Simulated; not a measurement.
**AlBH5 (doublet): correlated methods under varied settings at distance Al1–H4 along a hydrogen transfer = 2.035 Å**

Aim: run AlBH5 (doublet) at one geometry under a spread of methods and options, and see what each costs and gives.

Method: the settings change from run to run; program: unnamed code, Gaussian basis.

8 further runs of the same task are left out: 2 for a mislabelled method, 5 that didn't finish, 1 set aside as unsound or not needed.

**1. What is computed**

The geometry derives from fragments relaxed apart (PBE0/def2-TZVP) and kept rigid, so it is no stationary point. A hydrogen atom is moved between rigid fragments.

7 atoms, charge 0, spin multiplicity 2.

Atoms are counted from 1 here; the program's logs count them from 0.

Bond lengths: Al1–H2 1.586 Å, Al1–H3 1.586 Å, B5–H6 1.191 Å, B5–H7 1.191 Å. Angles: H2–Al1–H3 120.0°, H6–B5–H7 129.4°.

Coordinates:

```xyz
7
AlBH5
Al   -1.09495    0.00000    0.00000
H    -1.88787    1.37338    0.00000
H    -1.88787   -1.37338    0.00000
H     0.94005    0.00000    0.00000
B     2.44605    0.00000    0.00000
H     2.95513    0.00000    1.07701
H     2.95513    0.00000   -1.07701
```

**2. BCCD on UHF/6-31G**

Input file in.yaml:

```yaml
crystal:
  periodic: [false, false, false]
  atoms:
    - {symbol: Al, position_ang: [-1.094945, 0.000000, 0.000000]}
    - {symbol: H, position_ang: [-1.887868, 1.373384, 0.000000]}
    - {symbol: H, position_ang: [-1.887868, -1.373384, 0.000000]}
    - {symbol: H, position_ang: [0.940055, 0.000000, 0.000000]}
    - {symbol: B, position_ang: [2.446055, 0.000000, 0.000000]}
    - {symbol: H, position_ang: [2.955128, 0.000000, 1.077008]}
    - {symbol: H, position_ang: [2.955128, 0.000000, -1.077008]}
basis:
  gaussian: {orbitals: 6-31G}
magnetization: {spin_polarized: true, initial_magnetization: 1}
correlation: {method: bccd, electrons: outside_noble_gas}
scf: {omitted_lower_state_checks: [cluster_reference]}
```

Run with:

```sh
> dft run in.yaml --threads 1 --pin off --events-out ev --progress --plain --max-ram 2393MiB
```

Output:

```text
Functional definition: HF
  name "HF"
  cite "Fock, Z. Phys. 61, 126 (1930) doi:10.1007/BF01340294"
  parent pbe
  exchange = exact_x
  correlation = 0
these checks for a lower state are left out or cut short: cluster_reference
424 factors; integrals over basis functions are off by at most 2.7e-4 eV
mean field evaluation 1: about -7327.5024 eV, gradient 8.0e0 eV
mean field evaluation 2: about -7327.5017 eV, gradient 8.0e0 eV
mean field evaluation 4: about -7328.4488 eV, gradient 8.9e-1 eV
mean field evaluation 8: about -7328.4699 eV, gradient 1.5e-3 eV
mean field evaluation 16: about -7327.6783 eV, gradient 2.1e-4 eV
mean field evaluation 32: about -7328.4683 eV, gradient 2.7e-1 eV
mean field evaluation 64: about -7327.6783 eV, gradient 3.5e-2 eV
mean field -7328.46992643 eV, -269.3163023811 hartree, gradient 2.9e-6 eV, S^2 0.775460; 12 other end points of the search recorded, 0 dependent functions left out
6 core orbitals not correlated: weight in the atoms' cores, before any rotation towards them, 1.000 or more for the frozen orbitals, at most 0.000 for the correlated occupied ones
reference -7328.46992643 eV, -269.3163023811 hartree; 6, 5 occupied and 20, 21 virtual orbitals, 424 factors
second order -2.41830157 eV of doubles, -0.00000000 eV of singles
cycle   1  -3.02288230 eV  change   -6.0e-1 eV  update   6.6e-2
cycle   2  -3.31822076 eV  change   -3.0e-1 eV  update   3.0e-2
cycle   3  -3.33151817 eV  change   -1.3e-2 eV  update   9.1e-3
cycle   4  -3.33192950 eV  change   -4.1e-4 eV  update   2.9e-3
cycle   5  -3.33169769 eV  change    2.3e-4 eV  update   1.1e-3
cycle   6  -3.33154795 eV  change    1.5e-4 eV  update   4.2e-4
cycle   7  -3.33164338 eV  change   -9.5e-5 eV  update   1.9e-4
cycle   8  -3.33169736 eV  change   -5.4e-5 eV  update   9.2e-5
cycle   9  -3.33166384 eV  change    3.4e-5 eV  update   3.7e-5
cycle  10  -3.33165770 eV  change    6.1e-6 eV  update   1.3e-5
Total energy: -7331.80158413 eV, -269.4387385431 hartree
Checks for a lower state left out: cluster_reference
```

Run time: 0.75 s. Hardware: 1 thread of AMD EPYC 9R14, shared host.

From the report: ⟨S²⟩ of the determinant 0.775 (pure doublet: 0.75); correlation -3.3317 eV; largest double amplitude 0.05.

**3. MRCISD+Q(relaxed)(1,6)/6-31G**

in.yaml: that of step 2 with these lines changed.

```diff
@@ -12,4 +12,3 @@
   gaussian: {orbitals: 6-31G}
-magnetization: {spin_polarized: true, initial_magnetization: 1}
-correlation: {method: bccd, electrons: outside_noble_gas}
-scf: {omitted_lower_state_checks: [cluster_reference]}
+magnetization: {spin_polarized: false, initial_magnetization: 1}
+correlation: {method: fic_mrcisd_q_relaxed, electrons: outside_noble_gas, active_space: {window: {electrons: 1, orbitals: 6}, states: [{multiplicity: 2, weights: [1, 0.5, 0.5]}]}}
```

Launched as before.

Output:

```text
Functional definition: HF
  name "HF"
  cite "Fock, Z. Phys. 61, 126 (1930) doi:10.1007/BF01340294"
  parent pbe
  exchange = exact_x
  correlation = 0
723 factors; integrals over basis functions are off by at most 1.2e-7 eV
mean field evaluation 1: about -7327.5089 eV, gradient 1.0e1 eV
mean field evaluation 2: about -7327.5083 eV, gradient 1.0e1 eV
mean field evaluation 4: about -7328.3435 eV, gradient 6.1e-1 eV
mean field evaluation 8: about -7328.3489 eV, gradient 2.6e-3 eV
mean field evaluation 16: about -7327.5868 eV, gradient 3.8e-5 eV
mean field evaluation 32: about -7327.5868 eV, gradient 1.9e-6 eV
mean field evaluation 64: about -7327.6640 eV, gradient 1.2e-5 eV
mean field -7328.34893481 eV, -269.3118560210 hartree, gradient 4.4e-6 eV, S^2 0.750000; 10 other end points of the search recorded, 0 dependent functions left out
reference -7328.34893481 eV, -269.3118560210 hartree; 12, 11 occupied and 20, 21 virtual orbitals, 723 factors
state -7328.26128040 eV, -269.3086347807 hartree
state -7327.34229474 eV, -269.2748626808 hartree
state -7326.85036801 eV, -269.2567847066 hartree
contracted CI cycle   1: correlation 0.00000000 eV, 0.0000000000 hartree, residual 1.24e1 eV
contracted CI cycle   2: correlation -3.20242737 eV, -0.1176870350 hartree, residual 1.93e0 eV
contracted CI cycle   3: correlation -3.30482706 eV, -0.1214501544 hartree, residual 4.85e-1 eV
contracted CI cycle   4: correlation -3.31076439 eV, -0.1216683474 hartree, residual 1.32e-1 eV
contracted CI cycle   5: correlation -3.31125995 eV, -0.1216865587 hartree, residual 4.67e-2 eV
contracted CI cycle   6: correlation -3.31132162 eV, -0.1216888251 hartree, residual 1.66e-2 eV
contracted CI cycle   7: correlation -3.31132801 eV, -0.1216890600 hartree, residual 5.45e-3 eV
contracted CI cycle   8: correlation -3.31132874 eV, -0.1216890869 hartree, residual 1.67e-3 eV
contracted CI cycle   9: correlation -3.31132881 eV, -0.1216890893 hartree, residual 5.16e-4 eV
state -7328.26128040 eV, -269.3086347807 hartree; corrected -7331.86523549 eV, -269.4410776876 hartree
contracted CI cycle   1: correlation 0.00000000 eV, 0.0000000000 hartree, residual 1.24e1 eV
contracted CI cycle   2: correlation -3.38430312 eV, -0.1243708457 hartree, residual 2.41e0 eV
contracted CI cycle   3: correlation -3.55064014 eV, -0.1304836186 hartree, residual 7.14e-1 eV
contracted CI cycle   4: correlation -3.56531657 eV, -0.1310229672 hartree, residual 1.88e-1 eV
contracted CI cycle   5: correlation -3.56637070 eV, -0.1310617060 hartree, residual 6.35e-2 eV
contracted CI cycle   6: correlation -3.56647419 eV, -0.1310655091 hartree, residual 2.00e-2 eV
contracted CI cycle   7: correlation -3.56648410 eV, -0.1310658734 hartree, residual 6.37e-3 eV
contracted CI cycle   8: correlation -3.56648511 eV, -0.1310659104 hartree, residual 2.22e-3 eV
contracted CI cycle   9: correlation -3.56648523 eV, -0.1310659147 hartree, residual 7.56e-4 eV
state -7327.34229474 eV, -269.2748626808 hartree; corrected -7331.32030127 eV, -269.4210517244 hartree
contracted CI cycle   1: correlation 0.00000000 eV, 0.0000000000 hartree, residual 1.31e1 eV
contracted CI cycle   2: correlation -3.56413672 eV, -0.1309796085 hartree, residual 3.39e0 eV
contracted CI cycle   3: correlation -3.85509735 eV, -0.1416722146 hartree, residual 8.52e-1 eV
contracted CI cycle   4: correlation -3.87576062 eV, -0.1424315758 hartree, residual 2.08e-1 eV
contracted CI cycle   5: correlation -3.87722088 eV, -0.1424852392 hartree, residual 7.44e-2 eV
contracted CI cycle   6: correlation -3.87738751 eV, -0.1424913626 hartree, residual 2.38e-2 eV
contracted CI cycle   7: correlation -3.87740168 eV, -0.1424918835 hartree, residual 7.35e-3 eV
contracted CI cycle   8: correlation -3.87740295 eV, -0.1424919301 hartree, residual 2.31e-3 eV
contracted CI cycle   9: correlation -3.87740308 eV, -0.1424919351 hartree, residual 6.70e-4 eV
state -7326.85036801 eV, -269.2567847066 hartree; corrected -7331.23349295 eV, -269.4178615772 hartree
WARN: 3 active orbitals are nearly empty or full. The corrections depend on them more than the energy does, and are more stable in an active space without them
Total energy: -7331.57106630 eV, -269.4302671692 hartree
```

Run time: 2.4 s. Hardware: 1 thread of AMD EPYC 9R14, shared host.

From the report: 3 determinants; active occupations (of the averaged states) 0.50, 0.25, 0.25, 0.00, 0.00, 0.00. The report marks this result as in doubt.

**4. CCSD(T) on ROHF/cc-pVDZ**

in.yaml: that of step 3 with these lines changed.

```diff
@@ -11,4 +11,5 @@
 basis:
-  gaussian: {orbitals: 6-31G}
+  gaussian: {orbitals: cc-pVDZ}
 magnetization: {spin_polarized: false, initial_magnetization: 1}
-correlation: {method: fic_mrcisd_q_relaxed, electrons: outside_noble_gas, active_space: {window: {electrons: 1, orbitals: 6}, states: [{multiplicity: 2, weights: [1, 0.5, 0.5]}]}}
+correlation: {method: ccsd_t, electrons: outside_noble_gas}
+scf: {lower_state_search: off}
```

Same command.

Output:

```text
Functional definition: HF
  name "HF"
  cite "Fock, Z. Phys. 61, 126 (1930) doi:10.1007/BF01340294"
  parent pbe
  exchange = exact_x
  correlation = 0
these checks for a lower state are left out or cut short: stability, starts, cluster_reference, orbital_swaps, neighbouring_geometries, increment
526 factors; integrals over basis functions are off by at most 1.2e-3 eV
mean field evaluation 1: about -7328.7272 eV, gradient 1.1e1 eV
mean field evaluation 2: about -7328.7541 eV, gradient 1.1e1 eV
mean field evaluation 4: about -7329.7075 eV, gradient 4.5e-1 eV
mean field evaluation 8: about -7329.7130 eV, gradient 7.6e-2 eV
mean field -7329.71330013 eV, -269.3619955218 hartree, gradient 3.7e-6 eV, S^2 0.750000; 0 other end points of the search recorded, 0 dependent functions left out
6 core orbitals not correlated: weight in the atoms' cores, before any rotation towards them, 1.000 or more for the frozen orbitals, at most 0.000 for the correlated occupied ones
reference -7329.71330013 eV, -269.3619955218 hartree; 6, 5 occupied and 45, 46 virtual orbitals, 526 factors
second order -4.32988576 eV of doubles, -0.05595744 eV of singles
cycle   1  -5.26708264 eV  change   -8.8e-1 eV  update   6.9e-2
cycle   2  -5.59190465 eV  change   -3.2e-1 eV  update   2.6e-2
cycle   3  -5.60469718 eV  change   -1.3e-2 eV  update   7.6e-3
cycle   4  -5.60489040 eV  change   -1.9e-4 eV  update   2.5e-3
cycle   5  -5.60451720 eV  change    3.7e-4 eV  update   9.7e-4
cycle   6  -5.60439014 eV  change    1.3e-4 eV  update   3.4e-4
cycle   7  -5.60445840 eV  change   -6.8e-5 eV  update   1.6e-4
cycle   8  -5.60451732 eV  change   -5.9e-5 eV  update   6.0e-5
cycle   9  -5.60450847 eV  change    8.9e-6 eV  update   2.3e-5
cycle  10  -5.60450041 eV  change    8.1e-6 eV  update   8.2e-6
perturbative correction -0.10268846 eV, -0.0037737311 hartree
Total energy: -7335.42048900 eV, -269.5717308441 hartree
Checks for a lower state left out: stability, starts, cluster_reference, orbital_swaps, neighbouring_geometries, increment
```

Run time: 1.1 s. Hardware: 1 thread of AMD EPYC 9R14, shared host.

From the report: correlation -5.7072 eV; T1 0.018; largest double amplitude 0.04.

**5. BCCD on UHF/def2-SVP**

in.yaml: that of step 4 with these lines changed.

```diff
@@ -11,5 +11,7 @@
 basis:
-  gaussian: {orbitals: cc-pVDZ}
-magnetization: {spin_polarized: false, initial_magnetization: 1}
-correlation: {method: ccsd_t, electrons: outside_noble_gas}
-scf: {lower_state_search: off}
+  gaussian: {orbitals: def2-SVP}
+magnetization: {spin_polarized: true, initial_magnetization: 1}
+correlation: {method: bccd, electrons: valence, diis_vectors: 4}
+accuracy: high
+scf: {omitted_lower_state_checks: [cluster_reference]}
+output: {forces: true}
```

The command is unchanged.

Output:

```text
Functional definition: HF
  name "HF"
  cite "Fock, Z. Phys. 61, 126 (1930) doi:10.1007/BF01340294"
  parent pbe
  exchange = exact_x
  correlation = 0
these checks for a lower state are left out or cut short: cluster_reference
1191 factors; integrals over basis functions are off by at most 3.8e-9 eV
mean field evaluation 1: about -7326.0508 eV, gradient 8.9e0 eV
mean field evaluation 2: about -7326.0770 eV, gradient 9.0e0 eV
mean field evaluation 4: about -7327.1382 eV, gradient 7.9e-1 eV
mean field evaluation 8: about -7327.1544 eV, gradient 6.9e-4 eV
mean field evaluation 16: about -7325.1367 eV, gradient 9.1e0 eV
mean field evaluation 32: about -7326.3361 eV, gradient 5.2e-1 eV
mean field evaluation 64: about -7326.3390 eV, gradient 5.3e-1 eV
mean field -7327.15436678 eV, -269.2679564554 hartree, gradient 3.0e-8 eV, S^2 0.775367; 11 other end points of the search recorded, 0 dependent functions left out
6 core orbitals not correlated: weight in the atoms' cores, before any rotation towards them, 1.000 or more for the frozen orbitals, at most 0.000 for the correlated occupied ones
reference -7327.15436678 eV, -269.2679564554 hartree; 6, 5 occupied and 45, 46 virtual orbitals, 1191 factors
second order -4.18834461 eV of doubles, -0.00000000 eV of singles
cycle   1  -5.03849215 eV  change   -8.5e-1 eV  update   6.8e-2
cycle   2  -5.35497943 eV  change   -3.2e-1 eV  update   2.7e-2
cycle   3  -5.36544727 eV  change   -1.0e-2 eV  update   9.0e-3
cycle   4  -5.36401912 eV  change    1.4e-3 eV  update   3.0e-3
cycle   5  -5.36365258 eV  change    3.7e-4 eV  update   1.2e-3
cycle   6  -5.36365344 eV  change   -8.6e-7 eV  update   5.0e-4
cycle   7  -5.36371767 eV  change   -6.4e-5 eV  update   2.5e-4
cycle   8  -5.36373352 eV  change   -1.6e-5 eV  update   1.3e-4
cycle   9  -5.36376492 eV  change   -3.1e-5 eV  update   5.5e-5
cycle  10  -5.36377268 eV  change   -7.8e-6 eV  update   2.4e-5
cycle  11  -5.36377458 eV  change   -1.9e-6 eV  update   1.1e-5
cycle  12  -5.36377521 eV  change   -6.2e-7 eV  update   5.6e-6
cycle  13  -5.36377600 eV  change   -8.0e-7 eV  update   2.8e-6
cycle  14  -5.36377668 eV  change   -6.8e-7 eV  update   1.6e-6
cycle  15  -5.36377724 eV  change   -5.6e-7 eV  update   9.4e-7
cycle  16  -5.36377736 eV  change   -1.2e-7 eV  update   5.0e-7
cycle  17  -5.36377727 eV  change    9.8e-8 eV  update   2.8e-7
cycle  18  -5.36377720 eV  change    6.5e-8 eV  update   1.6e-7
cycle  19  -5.36377720 eV  change    5.0e-9 eV  update   7.8e-8
cycle  20  -5.36377718 eV  change    1.1e-8 eV  update   4.1e-8
cycle  21  -5.36377719 eV  change   -3.2e-9 eV  update   2.6e-8
cycle  22  -5.36377734 eV  change   -1.5e-7 eV  update   7.7e-8
cycle  23  -5.36377739 eV  change   -5.0e-8 eV  update   2.6e-8
cycle  24  -5.36377741 eV  change   -1.4e-8 eV  update   8.7e-9
cycle  25  -5.36377741 eV  change   -2.1e-9 eV  update   3.3e-9
cycle  26  -5.36377741 eV  change   5.7e-11 eV  update   1.3e-9
the calculation of the forces begins
Total energy: -7332.51814418 eV, -269.4650716394 hartree
Atom 0 at    -1.094945     0.000000     0.000000 Å, force    -0.186042    -0.000000    -0.000000 eV/Å
Atom 1 at    -1.887868     1.373384     0.000000 Å, force    -0.193218     0.084575     0.000000 eV/Å
Atom 2 at    -1.887868    -1.373384     0.000000 Å, force    -0.193218    -0.084575     0.000000 eV/Å
Atom 3 at     0.940055     0.000000     0.000000 Å, force     2.464707    -0.000000     0.000000 eV/Å
Atom 4 at     2.446055     0.000000     0.000000 Å, force    -2.625134     0.000000     0.000000 eV/Å
Atom 5 at     2.955128     0.000000     1.077008 Å, force     0.366452    -0.000000     0.139325 eV/Å
Atom 6 at     2.955128     0.000000    -1.077008 Å, force     0.366452    -0.000000    -0.139325 eV/Å
Dipole moment:     0.303393     0.000000     0.000000 e Å
Checks for a lower state left out: cluster_reference
```

Run time: 16 s. Hardware: 1 thread of AMD EPYC 9R14, shared host; peak memory 0.54 GiB.

From the report: ⟨S²⟩ of the determinant 0.775 (pure doublet: 0.75); correlation -5.3638 eV; largest double amplitude 0.04.

**6. The runs in one table**

Where basis and cores are those of an earlier UCCSDT(Q)/cc-pVDZ run (-7335.4520 eV), and the state is the same kind, the miss against it is given. † marks a result that the program doubts.

| level | correlated | functions | energy (eV) | from UCCSDT(Q) (meV) | time |
| --- | --- | --- | --- | --- | --- |
| BCCD on UHF/6-31G | outside noble gas | 32 | -7331.8016 |  | 0.75 s |
| MRCISD+Q(relaxed)(1,6)/6-31G (mean of several states) † | outside noble gas | 32 | -7331.5711 |  | 2.4 s |
| CCSD(T) on ROHF/cc-pVDZ | outside noble gas | 57 | -7335.4205 | 31.5 | 1.1 s |
| BCCD on UHF/def2-SVP | valence | 57 | -7332.5181 |  | 16 s |

**7. Outcome**

| quantity | value |
| --- | --- |
| runs | 4 |
| quickest | BCCD on UHF/6-31G, 0.75 s |
| slowest | BCCD on UHF/def2-SVP, 16 s |

What this shows: Total energies in different bases, with other cores or another treatment of relativity can't be set against each other. 
